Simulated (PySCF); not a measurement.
H$_{6}$Si$_{2}$, triplet, at the geometry of the source list (a higher spin typed on purpose: for a closed-shell molecule this is an excited state); B3LYP-D3BJ/def2-SVP run with PySCF.

The PySCF input:
```python
from pyscf import gto, scf, dft

mol = gto.M(
    atom='''
Si   -1.14690000    0.11660000   -0.01720000
Si    1.14690000   -0.11660000    0.01720000
H    -1.78900000   -0.78290000   -0.98080000
H    -1.56870000    1.47340000   -0.37910000
H    -1.76070000   -0.17030000    1.28310000
H     1.56870000   -1.47340000    0.37910000
H     1.78900000    0.78290000    0.98080000
H     1.76070000    0.17030000   -1.28310000
''',
    basis='def2-svp',
    spin=2,
    verbose=4,
)

mf = dft.UKS(mol)
mf.xc = 'b3lyp'
mf.disp = 'd3bj'
mf.kernel()
```

Output, abridged:

```
PySCF version 2.14.0

[INPUT] verbose = 4
[INPUT] num. atoms = 8
[INPUT] num. electrons = 34
[INPUT] charge = 0
[INPUT] spin (= nelec alpha-beta = 2S) = 2
[INPUT] symmetry False subgroup None
[INPUT] Mole.unit = angstrom
[INPUT] Symbol           X                Y                Z      unit          X                Y                Z       unit  Magmom
[INPUT]  1 Si    -1.146900000000   0.116600000000  -0.017200000000 AA   -2.167326892264   0.220342066124  -0.032503289343 Bohr   0.0
[INPUT]  2 Si     1.146900000000  -0.116600000000   0.017200000000 AA    2.167326892264  -0.220342066124   0.032503289343 Bohr   0.0
[INPUT]  3 H     -1.789000000000  -0.782900000000  -0.980800000000 AA   -3.380720036847  -1.479466582922  -1.853443382973 Bohr   0.0
[INPUT]  4 H     -1.568700000000   1.473400000000  -0.379100000000 AA   -2.964413371605   2.784322471934  -0.716395173823 Bohr   0.0
[INPUT]  5 H     -1.760700000000  -0.170300000000   1.283100000000 AA   -3.327240787522  -0.321820359013   2.424707590429 Bohr   0.0
[INPUT]  6 H      1.568700000000  -1.473400000000   0.379100000000 AA    2.964413371605  -2.784322471934   0.716395173823 Bohr   0.0
[INPUT]  7 H      1.789000000000   0.782900000000   0.980800000000 AA    3.380720036847   1.479466582922   1.853443382973 Bohr   0.0
[INPUT]  8 H      1.760700000000   0.170300000000  -1.283100000000 AA    3.327240787522   0.321820359013  -2.424707590429 Bohr   0.0

nuclear repulsion = 91.8892074194837
number of shells = 34
number of NR pGTOs = 114
number of NR cGTOs = 66
basis = def2-svp
ecp = {}

******** <class 'pyscf.dft.uks.UKS'> ********
method = UKS
initial guess = minao
damping factor = 0
level_shift factor = 0
DIIS = <class 'pyscf.scf.diis.CDIIS'>
diis_start_cycle = 1
diis_space = 8
diis_damp = 0
SCF conv_tol = 1e-09
SCF conv_tol_grad = None
SCF max_cycles = 50
direct_scf = True
direct_scf_tol = 1e-13
number electrons alpha = 18  beta = 16
XC library pyscf.dft.libxc version 7.1.2
    S. Lehtola, C. Steigemann, M. J. T. Oliveira, and M. A. L. Marques,  SoftwareX 7, 1–5 (2018)
XC functionals = b3lyp
    P. J. Stephens, F. J. Devlin, C. F. Chabalowski, and M. J. Frisch,  J. Phys. Chem. 98, 11623 (1994)
radial grids:
    Treutler-Ahlrichs [JCP 102, 346 (1995); DOI:10.1063/1.469408] (M4) radial grids

becke partition: Becke, JCP 88, 2547 (1988); DOI:10.1063/1.454033
pruning grids: <function nwchem_prune>
grids dens level: 3
symmetrized grids: False
atomic radii adjust function: <function treutler_atomic_radii_adjust>
small_rho_cutoff = 0
Set gradient conv threshold to 3.16228e-05
tot grids = 97208
Calc dispersion correction with DFTD3.
Parameters: xc=b3lyp, version=d3bj, atm=False
init E= -582.178321161884

cycle= 1 E= -582.1747922388  delta_E= 0.00353  |g|= 0.135  |ddm|= 3.02

cycle= 2 E= -582.181494976248  delta_E= -0.0067  |g|= 0.0942  |ddm|= 0.439

cycle= 3 E= -582.188652870119  delta_E= -0.00716  |g|= 0.0185  |ddm|= 0.218

cycle= 4 E= -582.189009896762  delta_E= -0.000357  |g|= 0.00266  |ddm|= 0.0617

cycle= 5 E= -582.189038753324  delta_E= -2.89e-05  |g|= 0.00156  |ddm|= 0.0152

cycle= 6 E= -582.189045062321  delta_E= -6.31e-06  |g|= 0.00064  |ddm|= 0.0133

cycle= 7 E= -582.189048268282  delta_E= -3.21e-06  |g|= 0.000305  |ddm|= 0.00926

cycle= 8 E= -582.189048691255  delta_E= -4.23e-07  |g|= 9.64e-05  |ddm|= 0.00647

cycle= 9 E= -582.189048773242  delta_E= -8.2e-08  |g|= 4.96e-05  |ddm|= 0.00296

cycle= 10 E= -582.189048822579  delta_E= -4.93e-08  |g|= 3.72e-05  |ddm|= 0.00303

cycle= 11 E= -582.189048863331  delta_E= -4.08e-08  |g|= 3.18e-05  |ddm|= 0.00289

cycle= 12 E= -582.189048894796  delta_E= -3.15e-08  |g|= 3.15e-05  |ddm|= 0.00231

cycle= 13 E= -582.189048906799  delta_E= -1.2e-08  |g|= 3.15e-05  |ddm|= 0.000879

cycle= 14 E= -582.189048904311  delta_E= 2.49e-09  |g|= 3.14e-05  |ddm|= 0.000182

cycle= 15 E= -582.189048863428  delta_E= 4.09e-08  |g|= 3.15e-05  |ddm|= 0.00299

cycle= 16 E= -582.189048893154  delta_E= -2.97e-08  |g|= 3.15e-05  |ddm|= 0.00217

cycle= 17 E= -582.189049006725  delta_E= -1.14e-07  |g|= 3.13e-05  |ddm|= 0.00833

cycle= 18 E= -582.189049392721  delta_E= -3.86e-07  |g|= 3.1e-05  |ddm|= 0.0287

cycle= 19 E= -582.189049434247  delta_E= -4.15e-08  |g|= 3.05e-05  |ddm|= 0.00314

cycle= 20 E= -582.18904994259  delta_E= -5.08e-07  |g|= 3e-05  |ddm|= 0.039

cycle= 21 E= -582.189052659988  delta_E= -2.72e-06  |g|= 0.000514  |ddm|= 0.319

cycle= 22 E= -582.189052661116  delta_E= -1.13e-09  |g|= 0.000402  |ddm|= 0.0302

cycle= 23 E= -582.189052048245  delta_E= 6.13e-07  |g|= 0.000244  |ddm|= 0.0937

cycle= 24 E= -582.189051986587  delta_E= 6.17e-08  |g|= 0.000198  |ddm|= 0.0109

cycle= 25 E= -582.189050760399  delta_E= 1.23e-06  |g|= 0.00125  |ddm|= 0.363

cycle= 26 E= -582.189051629092  delta_E= -8.69e-07  |g|= 4.31e-05  |ddm|= 0.405

cycle= 27 E= -582.189052259106  delta_E= -6.3e-07  |g|= 2.4e-05  |ddm|= 0.0613

cycle= 28 E= -582.189053697163  delta_E= -1.44e-06  |g|= 0.000387  |ddm|= 0.244

cycle= 29 E= -582.189053822148  delta_E= -1.25e-07  |g|= 6.45e-05  |ddm|= 0.0404

cycle= 30 E= -582.189053998428  delta_E= -1.76e-07  |g|= 0.000463  |ddm|= 0.211

cycle= 31 E= -582.189054100778  delta_E= -1.02e-07  |g|= 0.000399  |ddm|= 0.0256

cycle= 32 E= -582.189054107203  delta_E= -6.42e-09  |g|= 0.000396  |ddm|= 8.64e-05

cycle= 33 E= -582.189054258453  delta_E= -1.51e-07  |g|= 0.000308  |ddm|= 0.00231

cycle= 34 E= -582.189054355314  delta_E= -9.69e-08  |g|= 0.000249  |ddm|= 0.017

cycle= 35 E= -582.189054508508  delta_E= -1.53e-07  |g|= 3.25e-05  |ddm|= 0.00948

cycle= 36 E= -582.189054521485  delta_E= -1.3e-08  |g|= 1.81e-05  |ddm|= 0.028

cycle= 37 E= -582.189054520614  delta_E= 8.71e-10  |g|= 1.4e-05  |ddm|= 0.0074

Extra cycle  E= -582.189054520967  delta_E= -3.52e-10  |g|= 8.32e-06  |ddm|= 8.14e-05
converged SCF energy = -582.189054520967  <S^2> = 2.0037895  2S+1 = 3.0025253
```
